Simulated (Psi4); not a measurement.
# A workflow on C2H3F (SMILES C=CF)

Wanted: a geometry optimisation (singlet C2H3F, BP86/6-311G**), then the energy (doublet C2H3F+, UBP86/6-311G**), then a geometry optimisation (doublet C2H3F+, UBP86/6-311G**), then a single-point energy (singlet C2H3F, BP86/6-311G**) of C2H3F. 

The calculation is run with Psi4 1.11.

**Measured values to compare with.**

From NIST CCCBDB, for the gas: dipole moment 1.43 D.

The runs below are set against these values where they give the same quantity.

### Step 1. Starting point

C2H3F has 6 atoms, charge 0, and is taken as a singlet. As SMILES, `C=CF`. All atoms were displaced at random from a relaxed shape. The run starts from this shape.

Bond lengths: C1–C2 1.292 Å, C2–F3 1.303 Å, C1–H4 1.008 Å, C1–H5 1.070 Å, C2–H6 1.052 Å. Angles: C1–C2–F3 122.3°, C1–C2–H6 131.0°, F3–C2–H6 103.1°, C2–C1–H4 124.7°, C2–C1–H5 116.2°, H4–C1–H5 117.1°.

### Step 2. A structure relaxation at BP86/6-311G(d,p) (density fitting) (run 1)

The input, job.inp:

```
memory 1.6 GB

molecule {
  C     -0.570412     0.038054    -0.413026
  C      0.521398    -0.016626     0.276417
  F      0.967270    -1.129133     0.788684
  H     -1.005266    -0.751983    -0.864141
  H     -0.883598     1.011877    -0.726034
  H      1.023915     0.720885     0.834269
  units angstrom
}

set globals {
  basis 6-311G**
}

optimize("bp86")
print_variables()
```

The run is started by

```console
$ psi4 -i job.inp -o job.out -n 1
```

job.out:

```text
[...]
  Running in c1 symmetry.
[...]
  Nuclear repulsion =   69.558099776588591
[...]
  Multiplicity = 1
[...]
  Nalpha       = 12
  Nbeta        = 12
[...]
    Number of basis functions: 72
[...]
   @DF-RKS iter   1:  -177.51863665018908    2.38172e-02   1.14636e-02 ADIIS/DIIS
[...]
   @DF-RKS iter   7:  -177.87212784165382   -8.81073e-13   2.19225e-09 DIIS
[...]
    Orbital Energies [Eh]
    ---------------------
    Doubly Occupied:
       1A    -24.276077     2A     -9.979639     3A     -9.898362
       4A     -1.120445     5A     -0.702223     6A     -0.549986
       7A     -0.474964     8A     -0.432642     9A     -0.399392
      10A     -0.366865    11A     -0.321847    12A     -0.237854
[...]
  @DF-RKS Final Energy:  -177.87212784165382
   => Energetics <=
    Nuclear Repulsion Energy =             66.9500033500411291
    One-Electron Energy =                -376.0740051595126943
    Two-Electron Energy =                 153.6484889494328172
    DFT Exchange-Correlation Energy =     -22.3966149816150590
    Empirical Dispersion Energy =           0.0000000000000000
    VV10 Nonlocal Energy =                  0.0000000000000000
    Total Energy =                       -177.8721278416538212
[...]
 Multipole Moments:
 ------------------------------------------------------------------------------------
     Multipole            Electronic (a.u.)      Nuclear  (a.u.)        Total (a.u.)
 ------------------------------------------------------------------------------------
 L = 1.  Multiply by 2.5417464519 to convert [e a0] to [Debye]
 Dipole X            :          2.3402553           -2.4889533           -0.1486980
 Dipole Y            :         -2.5560144            3.0285856            0.4725712
 Dipole Z            :          1.8622685           -1.9778846           -0.1156161
 Magnitude           :                                                    0.5087256
[...]
  -Total Gradient:
     Atom            X                  Y                   Z
    ------   -----------------  -----------------  -----------------
       1        0.000025327818    -0.000025041583     0.000010801077
       2        0.000008667902    -0.000037599047     0.000022536572
       3        0.000002400501     0.000068961315     0.000002800170
       4       -0.000006917327     0.000024115759    -0.000008595312
       5       -0.000013213535     0.000007838113    -0.000003969978
       6       -0.000001844179     0.000037354682    -0.000011293744
[...]
    Final optimized geometry and variables:
    Molecular point group: c1
    Full point group: C1
    Geometry (in Angstrom), charge = 0, multiplicity = 1:
    C           -0.919133787308     0.544938379085    -0.735441947750
    C            0.114375759736     0.443328988035     0.096038615707
    F            0.616255230249    -0.755280108887     0.489650708435
    H           -1.412643438082    -0.339317572275    -1.140704034239
    H           -1.283290858218     1.531978338241    -1.019882047931
    H            0.661088049204     1.277914506894     0.543498263244
  Variable Map:
  ----------------------------------------------------------------------------
  "CURRENT ENERGY"              =>    -177.872127841654
  "CURRENT REFERENCE ENERGY"    =>    -177.872127841654
[...]
```

The script printed:

```text
Optimizer: Optimization complete!
```

Wall time 29 s (1 thread of Intel Xeon Platinum 8375C at 2.90GHz (Ice Lake), shared host); peak memory 0.49 GiB.

Steps, from the record of the run:

```
step  energy from the first frame kept (eV)  largest force (eV/Å)
   0                                 0.0000                3.5193
   1                                -0.4961                0.7143
   2                                -0.5221                0.1891
   3                                -0.5239                0.0438
   4                                -0.5240                0.0074
   5                                -0.5240                0.0036
```

After the run. Bond lengths: C1–C2 1.330 Å, C2–F3 1.358 Å, C1–H4 1.091 Å, C1–H5 1.090 Å, C2–H6 1.093 Å. Angles: C1–C2–F3 122.4°, C1–C2–H6 125.9°, F3–C2–H6 111.7°, C2–C1–H4 121.5°, C2–C1–H5 119.5°, H4–C1–H5 119.1°.

### Step 3. The doublet cation: the energy at UBP86/6-311G(d,p) (density fitting) (run 2)

The input, calc.py:

```python
import psi4

psi4.set_memory(1600000000)
psi4.set_num_threads(1)
psi4.set_output_file('output.dat', False)

m = psi4.geometry("""
1 2
C
C 1 1.330348
F 2 1.357747 1 122.39687
H 1 1.090733 2 121.45336 3 0.00121
H 1 1.089846 4 119.0827 2 -179.99309
H 2 1.093457 1 125.86606 5 -0.01772
symmetry c1
""")

psi4.set_options(dict(reference='uks'))

e_tot, wfn = psi4.energy("bp86/6-311G**", molecule=m, return_wfn=True)
print('E =', round(e_tot, 9))
```

The run is started by

```console
$ python calc.py
```

output.dat:

```text
[...]
  Running in c1 symmetry.
[...]
  Nuclear repulsion =   66.950007207302818
[...]
  Multiplicity = 2
[...]
  Nalpha       = 12
  Nbeta        = 11
[...]
    Number of basis functions: 72
[...]
   @DF-UKS iter   1:  -177.28036166795439    1.41083e-01   9.08122e-03 DIIS/ADIIS
[...]
   @DF-UKS iter   9:  -177.48926666451925   -3.06001e-08   5.78930e-07 DIIS
[...]
   @S^2 Observed:                7.516614946E-01
[...]
    Orbital Energies [Eh]
    ---------------------
    Alpha Occupied:
       1A    -24.605323     2A    -10.324247     3A    -10.249810
       4A     -1.433656     5A     -1.045825     6A     -0.853153
       7A     -0.778576     8A     -0.744547     9A     -0.719488
      10A     -0.664898    11A     -0.622069    12A     -0.581808
    Alpha Virtual:
      13A     -0.359946    14A     -0.225899    15A     -0.173428
      16A     -0.159039    17A     -0.090573    18A     -0.008969
      19A      0.026254    20A      0.059863    21A      0.078807
      22A      0.107481    23A      0.149667    24A      0.177218
      25A      0.284850    26A      0.310245    27A      0.349631
[...]
  @DF-UKS Final Energy:  -177.48926666451925
   => Energetics <=
    Nuclear Repulsion Energy =             66.9500072073028178
    One-Electron Energy =                -368.5140728941473185
    Two-Electron Energy =                 146.1323137903956706
    DFT Exchange-Correlation Energy =     -22.0575147680704085
    Empirical Dispersion Energy =           0.0000000000000000
    VV10 Nonlocal Energy =                  0.0000000000000000
    Total Energy =                       -177.4892666645192492
[...]
 Multipole Moments:
 ------------------------------------------------------------------------------------
     Multipole            Electronic (a.u.)      Nuclear  (a.u.)        Total (a.u.)
 ------------------------------------------------------------------------------------
 L = 1.  Multiply by 2.5417464519 to convert [e a0] to [Debye]
 Dipole X            :         -0.0000469            0.0000637            0.0000168
 Dipole Y            :         -1.6908816            2.7769929            1.0861113
 Dipole Z            :          2.2774547           -3.4011107           -1.1236560
 Magnitude           :                                                    1.5627670
[...]
```

The script printed:

```text
E = -177.489266665
```

Wall time 6.9 s (1 thread of Intel Xeon Platinum 8375C at 2.90GHz (Ice Lake), shared host); peak memory 0.45 GiB.

### Step 4. The doublet cation: a structure relaxation at UBP86/6-311G(d,p) (density fitting) (run 3)

The input, calc.in:

```
memory 1600 MB

molecule {
  1 2
  C     -0.551554     0.105883    -0.462037
  C      0.481955     0.004274     0.369444
  F      0.983835    -1.194335     0.763056
  H     -1.045064    -0.778373    -0.867299
  H     -0.915711     1.092923    -0.746477
  H      1.028668     0.838860     0.816903
  symmetry c1
}

set {
  reference uks
}

optimize('bp86/6-311G**')
```

The run is started by

```console
$ psi4 -n 1 calc.in calc.out
```

calc.out (excerpt; [...] marks lines left out):

```text
[...]
  Running in c1 symmetry.
[...]
  Nuclear repulsion =   66.950002279670443
[...]
  Multiplicity = 2
[...]
  Nalpha       = 12
  Nbeta        = 11
[...]
    Number of basis functions: 72
[...]
   @DF-UKS iter   1:  -177.28036154781950    1.41083e-01   9.08122e-03 DIIS/ADIIS
[...]
   @DF-UKS iter   8:  -177.49953153313291   -7.10543e-13   2.46255e-09 DIIS
[...]
   @S^2 Observed:                7.517724166E-01
[...]
  @DF-UKS Final Energy:  -177.49953153313291
   => Energetics <=
    Nuclear Repulsion Energy =             67.2679335519339503
    One-Electron Energy =                -369.0931995770223466
    Two-Electron Energy =                 146.3735671444131015
    DFT Exchange-Correlation Energy =     -22.0478326524575969
    Empirical Dispersion Energy =           0.0000000000000000
    VV10 Nonlocal Energy =                  0.0000000000000000
    Total Energy =                       -177.4995315331329095
[...]
 Multipole Moments:
 ------------------------------------------------------------------------------------
     Multipole            Electronic (a.u.)      Nuclear  (a.u.)        Total (a.u.)
 ------------------------------------------------------------------------------------
 L = 1.  Multiply by 2.5417464519 to convert [e a0] to [Debye]
 Dipole X            :          1.7412111           -2.4303697           -0.6891586
 Dipole Y            :         -1.8743494            2.9665542            1.0922048
 Dipole Z            :          1.3857499           -1.9311342           -0.5453843
 Magnitude           :                                                    1.4018898
[...]
  -Total Gradient:
     Atom            X                  Y                   Z
    ------   -----------------  -----------------  -----------------
       1        0.000140306737     0.000099537225     0.000112420334
       2        0.000012464336    -0.000078536243     0.000014135953
       3       -0.000013168932    -0.000026993829    -0.000011944969
       4       -0.000009748516    -0.000028552818    -0.000008503596
       5       -0.000052767494    -0.000086489544    -0.000042880134
       6        0.000017640357    -0.000029722559     0.000011727378
[...]
    Final optimized geometry and variables:
    Molecular point group: c1
    Full point group: C1
    Geometry (in Angstrom), charge = 1, multiplicity = 2:
    C           -0.933778045825     0.533538062847    -0.747282630746
[...]
```

On the terminal:

```text
Optimizer: Optimization complete!
```

It took 38 s on 1 thread of Intel Xeon Platinum 8375C at 2.90GHz (Ice Lake), shared host; peak memory 0.49 GiB.

The path in brief:

```
step  energy from the first frame kept (eV)  largest force (eV/Å)
   0                                 0.0000                5.7714
   1                                -0.2559                1.6328
   2                                -0.2780                0.2380
   3                                -0.2793                0.0407
   4                                -0.2793                0.0106
```

After the run. Bond lengths: C1–C2 1.417 Å, C2–F3 1.285 Å, C1–H4 1.096 Å, C1–H5 1.095 Å, C2–H6 1.099 Å. Angles: C1–C2–F3 118.9°, C1–C2–H6 125.9°, F3–C2–H6 115.2°, C2–C1–H4 120.1°, C2–C1–H5 119.5°, H4–C1–H5 120.4°.

### Step 5. A single-point energy at BP86/6-311G(d,p) (density fitting) (run 4)

The input, c2h3f.in:

```
memory 1.6 GB

molecule {
  0 1
  C
  C 1 r2
  F 2 r3 1 a3
  H 1 r4 2 a4 3 d4
  H 1 r5 4 a5 2 d5
  H 2 r6 3 a6 1 d6

  r2 = 1.416851
  r3 = 1.284679
  a3 = 118.87851
  r4 = 1.096135
  a4 = 120.11542
  d4 = -0.00165
  r5 = 1.094702
  a5 = 120.4211
  d5 = -179.99996
  r6 = 1.098963
  a6 = 115.24927
  d6 = -179.99736
  symmetry c1
}


e, wfn = energy("bp86/6-311G**", return_wfn=True)
```

The run is started by

```console
$ psi4 -n 1 c2h3f.in c2h3f.out
```

c2h3f.out:

```text
[...]
  Running in c1 symmetry.
[...]
  Nuclear repulsion =   67.267943685463862
[...]
  Multiplicity = 1
[...]
  Nalpha       = 12
  Nbeta        = 12
[...]
    Number of basis functions: 72
[...]
   @DF-RKS iter   1:  -177.56822869018185   -1.36483e-01   1.05107e-02 ADIIS/DIIS
[...]
   @DF-RKS iter   9:  -177.86137962122015   -2.80802e-08   6.63541e-07 DIIS
[...]
    Orbital Energies [Eh]
    ---------------------
    Doubly Occupied:
       1A    -24.293406     2A     -9.987855     3A     -9.900564
       4A     -1.162356     5A     -0.678548     6A     -0.561309
       7A     -0.487002     8A     -0.434229     9A     -0.426357
      10A     -0.366636    11A     -0.321347    12A     -0.219163
[...]
  @DF-RKS Final Energy:  -177.86137962122015
   => Energetics <=
    Nuclear Repulsion Energy =             67.2679436854638624
    One-Electron Energy =                -376.5451916772746017
    Two-Electron Energy =                 153.7932354994749744
    DFT Exchange-Correlation Energy =     -22.3773671288843907
    Empirical Dispersion Energy =           0.0000000000000000
    VV10 Nonlocal Energy =                  0.0000000000000000
    Total Energy =                       -177.8613796212201521
[...]
 Multipole Moments:
 ------------------------------------------------------------------------------------
     Multipole            Electronic (a.u.)      Nuclear  (a.u.)        Total (a.u.)
 ------------------------------------------------------------------------------------
 L = 1.  Multiply by 2.5417464519 to convert [e a0] to [Debye]
 Dipole X            :         -0.0000237            0.0000403            0.0000166
 Dipole Y            :         -2.3801292            2.7319789            0.3518496
 Dipole Z            :          3.2889952           -3.3125094           -0.0235143
 Magnitude           :                                                    0.3526345
[...]
```

It took 6 s on 1 thread of Intel Xeon Platinum 8375C at 2.90GHz (Ice Lake), shared host; peak memory 0.45 GiB.

### Step 6. Outcome

```
                                                               quantity          value
                          run 1, BP86/6-311G**: total energy at the end  -177.87213 Eh
                                    run 1, BP86/6-311G**: dipole moment         1.29 D
                                      run 1, BP86/6-311G**: HOMO energy       -6.47 eV
                                      run 1, BP86/6-311G**: LUMO energy       -0.81 eV
                                    run 1, BP86/6-311G**: HOMO–LUMO gap        5.66 eV
                                    doublet cation, run 2: total energy  -177.48927 Eh
              doublet cation, run 2: HOMO energy (highest over α and β)      -15.83 eV
               doublet cation, run 2: LUMO energy (lowest over α and β)      -14.34 eV
                                            doublet cation, run 2: ⟨S²⟩          0.752
                         doublet cation, run 3: total energy at the end  -177.49953 Eh
              doublet cation, run 3: HOMO energy (highest over α and β)      -15.23 eV
               doublet cation, run 3: LUMO energy (lowest over α and β)      -13.69 eV
                                            doublet cation, run 3: ⟨S²⟩          0.752
                                     run 4, BP86/6-311G**: total energy  -177.86138 Eh
                                    run 4, BP86/6-311G**: dipole moment         0.90 D
                                      run 4, BP86/6-311G**: HOMO energy       -5.96 eV
                                      run 4, BP86/6-311G**: LUMO energy       -1.08 eV
                                    run 4, BP86/6-311G**: HOMO–LUMO gap        4.89 eV
adiabatic ionisation energy (to the doublet cation, no zero-point term)      10.139 eV
```

The adiabatic ionisation energy (to the doublet cation, no zero-point term) is 10.14 eV (978 kJ/mol). The optimisation (run 1, BP86/6-311G**) took 6 steps and changed the energy by -0.524 eV. At BP86/6-311G**: Experiment gives 1.43 D for the dipole moment (NIST CCCBDB), so the computed value is 0.14 D (10 %) too low. The optimisation (doublet cation, run 3) took 5 steps and changed the energy by -0.279 eV.
